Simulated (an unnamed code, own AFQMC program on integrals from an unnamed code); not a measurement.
# AlNH (quartet): quantum Monte Carlo beside coupled cluster, cc-pVDZ

Aim: compute AlNH (quartet) with auxiliary-field quantum Monte Carlo on the same integrals as coupled cluster, and set the energies side by side.

Computed with the unnamed code, Gaussian basis, and an in-house AFQMC program on its integrals; all values are calculated. Level: cc-pVDZ, frozen cores.

Plan: PBE (unrestricted); r2SCAN (unrestricted); CCSD(T) on ROHF; PBE0 (unrestricted); B3LYP (unrestricted); wB97M-V (unrestricted); B2PLYP (unrestricted); CCSDT(Q) on ROHF; CCSDTQ on ROHF; Phaseless AFQMC, CISD trial on ROHF; Free-projection AFQMC, first-order trial on ROHF; Phaseless AFQMC, CISD trial on ROHF; CCSD(T) on UHF; CCSDT(Q) on UHF; CCSDTQ on UHF; CCSD(T) on UHF; CCSD(T) on UHF; PBE (unrestricted); r2SCAN (unrestricted); PBE0 (unrestricted); B3LYP (unrestricted); wB97M-V (unrestricted); B2PLYP (unrestricted); Phaseless AFQMC, CISD trial on UHF; Free-projection AFQMC, first-order trial on UHF; Phaseless AFQMC, CISD trial on UHF.

4 further runs of the same task are left out: 4 that didn't finish. Runs told in other sessions of the task aren't counted.

## 1. What is computed

The geometry is a PBE0/def2-TZVP stationary point (not a proven minimum) of the parent state, kept for this charge and spin.

3 atoms, charge 0, spin multiplicity 4.

Atoms are counted from 1 here; the program's logs count them from 0.

Bond lengths: Al1–N2 1.737 Å, N2–H3 1.016 Å. Angles: Al1–N2–H3 130.8°.

## 2. PBE (unrestricted)

in.yaml reads:

```yaml
crystal:
  periodic: [false, false, false]
  atoms:
    - {symbol: Al, position_ang: [0.000000, 0.032676, 0.636525]}
    - {symbol: N, position_ang: [0.000000, -0.106661, -1.095305]}
    - {symbol: H, position_ang: [0.000000, 0.607486, -1.818390]}
basis:
  gaussian: {orbitals: cc-pVDZ}
magnetization: {spin_polarized: true, initial_magnetization: 3}
hamiltonian: {xc: {name: PBE}}
output: {orbitals: {seedname: orbitals}}
```

On the command line:

```sh
> dft run in.yaml --threads 1 --pin off --events-out ev --progress --plain --max-ram 5632MiB --backend cpu
```

Standard output (excerpt; [...] marks lines left out):

```text
Functional definition: PBE
  name "PBE"
  cite "Perdew, Burke & Ernzerhof, Phys. Rev. Lett. 77, 3865 (1996) doi:10.1103/PhysRevLett.77.3865"
  parent pbe
[...]
362 factors; integrals over basis functions are off by at most 1.2e-3 eV
[...]
mean field -8092.53932269 eV, -297.3953347888 hartree, gradient 7.4e-6 eV, S^2 3.753695; 17 other end points of the search recorded, 0 dependent functions left out
reference -8092.53935411 eV, -297.3953359433 hartree; 12, 9 occupied and 25, 28 virtual orbitals, 362 factors
Total energy: -8092.53935411 eV, -297.3953359433 hartree
```

Run time: 4.4 s. Hardware: 1 thread of AMD EPYC 7R13 (Zen 3), shared host; peak memory 1.6 GiB.

From the report: ⟨S²⟩ of the determinant 3.754 (pure quartet: 3.75).

## 3. r2SCAN (unrestricted)

Changes to in.yaml since step 2:

```diff
@@ -9,3 +9,2 @@
 magnetization: {spin_polarized: true, initial_magnetization: 3}
-hamiltonian: {xc: {name: PBE}}
-output: {orbitals: {seedname: orbitals}}
+hamiltonian: {xc: {name: r2SCAN}}
```

Same command.

Standard output (excerpt; [...] marks lines left out):

```text
Functional definition: r2SCAN
  name "r2SCAN"
  cite "Furness, Kaplan, Ning, Perdew & Sun, J. Phys. Chem. Lett. 11, 8208 (2020) doi:10.1021/acs.jpclett.0c02405"
  cite "Furness, Kaplan, Ning, Perdew & Sun, J. Phys. Chem. Lett. 11, 9248 (2020) doi:10.1021/acs.jpclett.0c03077"
  parent r2scan
[...]
362 factors; integrals over basis functions are off by at most 1.2e-3 eV
[...]
mean field -8096.69021270 eV, -297.5478771829 hartree, gradient 9.3e-6 eV, S^2 3.758087; 15 other end points of the search recorded, 0 dependent functions left out
reference -8096.69022556 eV, -297.5478776555 hartree; 12, 9 occupied and 25, 28 virtual orbitals, 362 factors
Total energy: -8096.69022556 eV, -297.5478776555 hartree
```

It took 8.5 s on 1 thread of AMD EPYC 7R13 (Zen 3), shared host; peak memory 1.6 GiB.

From the report: ⟨S²⟩ of the determinant 3.758 (pure quartet: 3.75).

## 4. CCSD(T) on ROHF

Changes to in.yaml since step 3:

```diff
@@ -8,3 +8,3 @@
   gaussian: {orbitals: cc-pVDZ}
-magnetization: {spin_polarized: true, initial_magnetization: 3}
-hamiltonian: {xc: {name: r2SCAN}}
+magnetization: {spin_polarized: false, initial_magnetization: 3}
+correlation: {method: ccsd_t, electrons: outside_noble_gas, hamiltonian_folder: ham}
```

On the command line:

```sh
> dft run in.yaml --threads 1 --pin off --events-out ev --progress --plain --max-ram 16896MiB --backend cuda --devices 0, --max-vram 18GiB
```

Standard output (excerpt; [...] marks lines left out):

```text
Functional definition: HF
  name "HF"
  cite "Fock, Z. Phys. 61, 126 (1930) doi:10.1007/BF01340294"
  parent pbe
[...]
362 factors; integrals over basis functions are off by at most 1.2e-3 eV
[...]
mean field -8076.95956528 eV, -296.8227892643 hartree, gradient 3.5e-6 eV, S^2 3.750000; 21 other end points of the search recorded, 0 dependent functions left out
[...]
6 core orbitals not correlated: weight in the atoms' cores, before any rotation towards them, 1.000 or more for the frozen orbitals, at most 0.000 for the correlated occupied ones
reference -8076.95956528 eV, -296.8227892643 hartree; 6, 3 occupied and 25, 28 virtual orbitals, 362 factors
second order -4.31836779 eV of doubles, -0.08130295 eV of singles
cycle   1  -4.96693572 eV  change    7.5e-7 eV  update   5.3e-6
perturbative correction -0.13373257 eV, -0.0049145812 hartree
Total energy: -8082.06023357 eV, -297.0102353666 hartree
```

Run time: 16 s. Hardware: 1 × NVIDIA H100 80GB HBM3 with 1 thread of AMD EPYC 7R13 (Zen 3), shared host; peak host memory 1.6 GiB.

From the report: correlation -5.1007 eV; T1 0.036; largest double amplitude 0.04.

This run also writes the integrals to the folder ham.

## 5. PBE0 (unrestricted)

in.yaml reads:

```yaml
crystal:
  periodic: [false, false, false]
  atoms:
    - {symbol: Al, position_ang: [0.000000, 0.032676, 0.636525]}
    - {symbol: N, position_ang: [0.000000, -0.106661, -1.095305]}
    - {symbol: H, position_ang: [0.000000, 0.607486, -1.818390]}
basis:
  gaussian: {orbitals: cc-pVDZ}
magnetization: {spin_polarized: true, initial_magnetization: 3}
hamiltonian: {xc: {name: PBE0}}
output: {orbitals: {seedname: orbitals}}
```

On the command line:

```sh
> dft run in.yaml --threads 1 --pin off --events-out ev --progress --plain --max-ram 5632MiB --backend cpu
```

Standard output (excerpt; [...] marks lines left out):

```text
Functional definition: PBE0
  name "PBE0"
  cite "Adamo & Barone, J. Chem. Phys. 110, 6158 (1999) doi:10.1063/1.478522"
  cite "Perdew, Burke & Ernzerhof, Phys. Rev. Lett. 77, 3865 (1996) doi:10.1103/PhysRevLett.77.3865"
  parent pbe
[...]
362 factors; integrals over basis functions are off by at most 1.2e-3 eV
[...]
mean field -8093.31404388 eV, -297.4238052671 hartree, gradient 4.3e-6 eV, S^2 3.755644; 8 other end points of the search recorded, 0 dependent functions left out
reference -8093.31406744 eV, -297.4238061332 hartree; 12, 9 occupied and 25, 28 virtual orbitals, 362 factors
Total energy: -8093.31406744 eV, -297.4238061332 hartree
```

It took 3.4 s on 1 thread of AMD EPYC 7R13 (Zen 3), shared host; peak memory 1.6 GiB.

From the report: ⟨S²⟩ of the determinant 3.756 (pure quartet: 3.75).

## 6. B3LYP (unrestricted)

Changes to in.yaml since step 5:

```diff
@@ -9,3 +9,2 @@
 magnetization: {spin_polarized: true, initial_magnetization: 3}
-hamiltonian: {xc: {name: PBE0}}
-output: {orbitals: {seedname: orbitals}}
+hamiltonian: {xc: {name: B3LYP}}
```

The command is unchanged.

Standard output (excerpt; [...] marks lines left out):

```text
Functional definition: B3LYP
  name "B3LYP"
  cite "Stephens, Devlin, Chabalowski & Frisch, J. Phys. Chem. 98, 11623 (1994) doi:10.1021/j100096a001"
  cite "Becke, Phys. Rev. A 38, 3098 (1988) doi:10.1103/PhysRevA.38.3098"
  cite "Lee, Yang & Parr, Phys. Rev. B 37, 785 (1988) doi:10.1103/PhysRevB.37.785"
  cite "Vosko, Wilk & Nusair, Can. J. Phys. 58, 1200 (1980) doi:10.1139/p80-159"
[...]
362 factors; integrals over basis functions are off by at most 1.2e-3 eV
[...]
mean field -8098.57843805 eV, -297.6172681847 hartree, gradient 2.9e-6 eV, S^2 3.756000; 9 other end points of the search recorded, 0 dependent functions left out
reference -8098.57861564 eV, -297.6172747111 hartree; 12, 9 occupied and 25, 28 virtual orbitals, 362 factors
Total energy: -8098.57861564 eV, -297.6172747111 hartree
```

Wall time 3.1 s (1 thread of AMD EPYC 7R13 (Zen 3), shared host); peak memory 1.6 GiB.

From the report: ⟨S²⟩ of the determinant 3.756 (pure quartet: 3.75).

## 7. wB97M-V (unrestricted)

Changes to in.yaml since step 6:

```diff
@@ -9,2 +9,3 @@
 magnetization: {spin_polarized: true, initial_magnetization: 3}
-hamiltonian: {xc: {name: B3LYP}}
+hamiltonian: {xc: {name: wB97M-V}}
+output: {orbitals: {seedname: orbitals}}
```

The command is unchanged.

Standard output (excerpt; [...] marks lines left out):

```text
Functional definition: wB97M-V
  name "wB97M-V"
  cite "Mardirossian & Head-Gordon, J. Chem. Phys. 144, 214110 (2016) doi:10.1063/1.4952647"
  cite "Becke, J. Chem. Phys. 107, 8554 (1997) doi:10.1063/1.475007"
  cite "Vydrov & Van Voorhis, J. Chem. Phys. 133, 244103 (2010) doi:10.1063/1.3521275"
  # Of w^i u^j: cxij and so on, Table III.
[...]
  gx(w, u) = 1 - cx + cx01*u + cx10*w
[...]
362 factors; integrals over basis functions are off by at most 1.2e-3 eV
116 factors; integrals over basis functions are off by at most 2.0e-5 eV
[...]
mean field -8096.83909230 eV, -297.5533484074 hartree, gradient 5.5e-6 eV, S^2 3.755161; 6 other end points of the search recorded, 0 dependent functions left out
reference -8096.83912379 eV, -297.5533495647 hartree; 12, 9 occupied and 25, 28 virtual orbitals, 362 factors
Total energy: -8096.83912379 eV, -297.5533495647 hartree
```

Run time: 15 s. Hardware: 1 thread of AMD EPYC 7R13 (Zen 3), shared host; peak memory 1.6 GiB.

From the report: ⟨S²⟩ of the determinant 3.755 (pure quartet: 3.75).

## 8. B2PLYP (unrestricted)

Changes to in.yaml since step 7:

```diff
@@ -9,3 +9,3 @@
 magnetization: {spin_polarized: true, initial_magnetization: 3}
-hamiltonian: {xc: {name: wB97M-V}}
-output: {orbitals: {seedname: orbitals}}
+hamiltonian: {xc: {name: B2PLYP}}
+correlation: {electrons: outside_noble_gas}
```

Same command.

Standard output (excerpt; [...] marks lines left out):

```text
Functional definition: B2PLYP
  name "B2PLYP"
  cite "Grimme, J. Chem. Phys. 124, 034108 (2006) doi:10.1063/1.2148954"
  cite "Becke, Phys. Rev. A 38, 3098 (1988) doi:10.1103/PhysRevA.38.3098"
  cite "Lee, Yang & Parr, Phys. Rev. B 37, 785 (1988) doi:10.1103/PhysRevB.37.785"
[...]
362 factors; integrals over basis functions are off by at most 1.2e-3 eV
[...]
mean field -8091.89863890 eV, -297.3717900938 hartree, gradient 1.4e-6 eV, S^2 3.759329; 6 other end points of the search recorded, 0 dependent functions left out
6 core orbitals not correlated: weight in the atoms' cores, before any rotation towards them, 1.000 or more for the frozen orbitals, at most 0.000 for the correlated occupied ones
reference -8091.89875051 eV, -297.3717941952 hartree; 6, 3 occupied and 25, 28 virtual orbitals, 362 factors
second order -5.35721898 eV of doubles, -0.00000000 eV of singles
Total energy: -8093.34519963 eV, -297.4249502202 hartree
```

Wall time 2.5 s (1 thread of AMD EPYC 7R13 (Zen 3), shared host); peak memory 1.6 GiB.

From the report: ⟨S²⟩ of the determinant 3.759 (pure quartet: 3.75).

## 9. CCSDT(Q) on ROHF

Changes to in.yaml since step 8:

```diff
@@ -8,4 +8,3 @@
   gaussian: {orbitals: cc-pVDZ}
-magnetization: {spin_polarized: true, initial_magnetization: 3}
-hamiltonian: {xc: {name: B2PLYP}}
-correlation: {electrons: outside_noble_gas}
+magnetization: {spin_polarized: false, initial_magnetization: 3}
+correlation: {method: ccsdt_q, electrons: outside_noble_gas}
```

On the command line:

```sh
> dft run in.yaml --threads 1 --pin off --events-out ev --progress --plain --max-ram 16896MiB --backend cuda --devices 0, --max-vram 18GiB
```

Standard output (excerpt; [...] marks lines left out):

```text
Functional definition: HF
  name "HF"
  cite "Fock, Z. Phys. 61, 126 (1930) doi:10.1007/BF01340294"
  parent pbe
[...]
685 factors; integrals over basis functions are off by at most 1.2e-7 eV
[...]
mean field -8076.95966648 eV, -296.8227929834 hartree, gradient 3.5e-6 eV, S^2 3.750000; 21 other end points of the search recorded, 0 dependent functions left out
[...]
reference -8076.95966648 eV, -296.8227929834 hartree; 6, 3 occupied and 25, 28 virtual orbitals, 685 factors
second order -4.31836809 eV of doubles, -0.08130274 eV of singles
cycle   1  -4.74388367 eV  change   -3.4e-1 eV  update   6.9e-2
[...]
cycle  38  -5.16585989 eV  change   -5.9e-7 eV  update   9.9e-7
perturbative correction -0.04297383 eV, -0.0015792590 hartree
Total energy: -8082.16850020 eV, -297.0142140919 hartree
```

Run time: 23 s. Hardware: 1 × NVIDIA H100 80GB HBM3 with 1 thread of AMD EPYC 7R13 (Zen 3), shared host; peak host memory 1.6 GiB.

From the report: correlation -5.2088 eV; T1 0.154; largest double amplitude 0.45.

## 10. CCSDTQ on ROHF

Changes to in.yaml since step 9:

```diff
@@ -9,2 +9,2 @@
 magnetization: {spin_polarized: false, initial_magnetization: 3}
-correlation: {method: ccsdt_q, electrons: outside_noble_gas}
+correlation: {method: ccsdtq, electrons: outside_noble_gas}
```

The command is unchanged.

Standard output (excerpt; [...] marks lines left out):

```text
Functional definition: HF
  name "HF"
  cite "Fock, Z. Phys. 61, 126 (1930) doi:10.1007/BF01340294"
  parent pbe
[...]
685 factors; integrals over basis functions are off by at most 1.2e-7 eV
[...]
mean field -8076.95966648 eV, -296.8227929834 hartree, gradient 3.5e-6 eV, S^2 3.750000; 21 other end points of the search recorded, 0 dependent functions left out
[...]
determinant -8076.95966648 eV, -296.8227929834 hartree, with singles and doubles -8081.92079224 eV, -297.0051109922 hartree
[...]
reference -8076.95966648 eV, -296.8227929834 hartree; 6, 3 occupied and 25, 28 virtual orbitals, 685 factors
second order -4.31836809 eV of doubles, -0.08130274 eV of singles
cycle   1  -4.74388367 eV  change   -3.4e-1 eV  update   6.9e-2
[...]
cycle  41  -5.08552182 eV  change   -2.3e-7 eV  update   2.9e-7
WARN: the results are in doubt because among natural orbitals the method converges to other amplitudes
Total energy: -8082.04518831 eV, -297.0096824632 hartree
In doubt: among natural orbitals the method converges to other amplitudes
```

Run time: 3 min. Hardware: 1 × NVIDIA H100 80GB HBM3 with 1 thread of AMD EPYC 7R13 (Zen 3), shared host; peak host memory 1.6 GiB.

From the report: correlation -5.0855 eV; T1 0.207; largest double amplitude 0.20. Mind the lines of doubt at the end of the log.

## 11. Phaseless AFQMC, CISD trial on ROHF

It reads the integrals that the CCSD(T) run on this determinant wrote.

On the command line:

```sh
> afqmc ham --method phaseless --trial cisd --walkers 4000 --populations 20 --least-time 60 --time-step 0.005 --steps-per-block 50 --equilibration-blocks 28 --max-blocks 4000 --target-error 0.00018 --factor-cut 1e-05 --start spin_pure --seed 8992 --release-times 0.24,0.51,0.99,1.62,2.4 --release-step 0.03 --release-every 3 --taylor-order 6
```

Standard output:

```text
orbitals 31  electrons 6 3  factors 227 of 362
reference energy -296.82278926 Eh
CCSD correlation -0.18253131 Eh in 25 cycles, weight of the determinant in the CISD state 0.9034
energy of the start -297.005320 Eh
 block  time / (1/Eh)  mean weight  energy / Eh
     1     0.250  0.9999  -297.004088
     2     0.500  0.9998  -297.005758
     3     0.750  0.9999  -297.007573
     4     1.000  1.0000  -297.008084
     5     1.250  0.9998  -297.008985
     6     1.500  0.9999  -297.009337
     7     1.750  1.0000  -297.009748
     8     2.000  1.0001  -297.009731
     9     2.250  1.0000  -297.010174
    10     2.500  1.0002  -297.010451
    11     2.750  1.0003  -297.010347
    12     3.000  0.9997  -297.010018
    13     3.250  1.0000  -297.009934
    14     3.500  0.9999  -297.010008
    15     3.750  1.0001  -297.010987
    16     4.000  1.0000  -297.010899
    17     4.250  1.0002  -297.011089
    18     4.500  0.9999  -297.010613
    19     4.750  1.0004  -297.011080
    20     5.000  0.9998  -297.010994
    21     5.250  0.9999  -297.010228
    22     5.500  0.9998  -297.010342
    23     5.750  1.0000  -297.010556
    24     6.000  1.0001  -297.010194
    25     6.250  1.0000  -297.010917
    26     6.500  0.9999  -297.011164
    27     6.750  1.0001  -297.011080
    28     7.000  0.9999  -297.010633
    29     7.250  0.9997  -297.010751
    30     7.500  0.9998  -297.010933
    31     7.750  1.0001  -297.010624
    32     8.000  0.9997  -297.010369
    33     8.250  0.9999  -297.010584
    34     8.500  0.9998  -297.010888
    35     8.750  0.9998  -297.011378
    36     9.000  1.0002  -297.010563
    37     9.250  1.0004  -297.010428
    38     9.500  1.0001  -297.011129
    39     9.750  0.9999  -297.011213
    40    10.000  1.0000  -297.010786
    41    10.250  0.9996  -297.010804
    42    10.500  1.0001  -297.010599
    43    10.750  0.9998  -297.010952
    44    11.000  1.0001  -297.011020
    45    11.250  1.0000  -297.011286
    46    11.500  0.9999  -297.010938
    47    11.750  0.9996  -297.011217
    48    12.000  0.9999  -297.011222
    49    12.250  0.9999  -297.011149
    50    12.500  1.0000  -297.010853
    51    12.750  1.0001  -297.011294
    52    13.000  0.9998  -297.010541
    53    13.250  0.9999  -297.010532
    54    13.500  0.9999  -297.010563
    55    13.750  1.0000  -297.010655
    56    14.000  0.9998  -297.010796
    57    14.250  0.9997  -297.010637
    58    14.500  1.0001  -297.010199
    59    14.750  0.9996  -297.010875
    60    15.000  1.0003  -297.010202
    61    15.250  1.0003  -297.010597
    62    15.500  1.0002  -297.010680
    63    15.750  1.0003  -297.010400
    64    16.000  1.0000  -297.010426
    65    16.250  0.9999  -297.011108
    66    16.500  1.0001  -297.010766
    67    16.750  1.0000  -297.011030
    68    17.000  1.0001  -297.011544
    69    17.250  0.9999  -297.011086
    70    17.500  0.9998  -297.011904
    71    17.750  1.0002  -297.011838
    72    18.000  0.9998  -297.011832
    73    18.250  1.0002  -297.011187
    74    18.500  1.0003  -297.011362
    75    18.750  1.0000  -297.010908
    76    19.000  1.0000  -297.010601
    77    19.250  1.0000  -297.010944
    78    19.500  1.0000  -297.010723
error from the spread of 20 populations
released: time / (1/Eh)  energy / Eh  error  mean overlap
  0.24  -297.011075  0.000148  0.9982
  0.51  -297.011184  0.000093  0.9946
  0.99  -297.011387  0.000102  0.9920
  1.62  -297.011477  0.000118  0.9910
  2.40  -297.011314  0.000138  0.9904
energy -297.010898 +/- 0.000159 Eh
```

Hardware: 1 × NVIDIA H100 80GB HBM3 with 2 threads of AMD EPYC 7R13 (Zen 3), shared host.

Energy -8082.0783 ± 0.0043 eV. Caveats: constraint bias not in the error.

## 12. Free-projection AFQMC, first-order trial on ROHF (settings varied)

It reads the integrals that the CCSD(T) run on this determinant wrote.

On the command line:

```sh
> afqmc ham --method free --trial mp1 --walkers 100 --time-step 0.08 --max-blocks 30 --target-error 0.00072 --factor-cut 0.001 --seed 5015 --times 0.0,0.16,0.4,0.8,1.2 --taylor-order 8
```

Standard output:

```text
orbitals 31  electrons 6 3  factors 155 of 362
reference energy -296.82278926 Eh
CCSD correlation -0.18252786 Eh in 25 cycles, weight of the determinant in the CISD state 0.9034
repeat  energy at the last time / Eh  error
    10  -297.010971  0.000700
    20  -297.010439  0.000439
    30  -297.010128  0.000424
time / (1/Eh)  energy / Eh  error  mean overlap
  0.00  -297.005612  0.000278  1.0656
  0.16  -297.007940  0.000281  1.0639
  0.40  -297.008602  0.000273  1.0827
  0.80  -297.009546  0.000306  1.0915
  1.20  -297.010128  0.000424  1.0934
energy -297.010128 +/- 0.000424 Eh
```

Energy -8082.0573 ± 0.0115 eV. Caveats: remainder of the start not in the error.

[end of part 1 of 3]
